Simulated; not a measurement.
Q: Ir (fcc (Cu type), Fm-3m) is relaxed with LDA (plane waves, PAW). What lattice parameters of the conventional cell result?

A: a = 3.811 Å.

Measured, for comparison: a (Å) 3.831 [static lattice; 0 K; as given in Daniel Mejia-Rodriguez, S. B. Trickey, Physical review. B. (2018), arXiv:1807.09216] against 3.811. The calculation is for a static lattice.

The LDA relaxation kept the symmetry of its start. The run is not spin-polarised. Spin–orbit coupling is left out wherever it is not named.

Potentials: the earlier of the program's two PAW sets. The files were generated under PBE; for other functionals the program regenerates the frozen cores, and for LDA and PBEsol the local potential too.
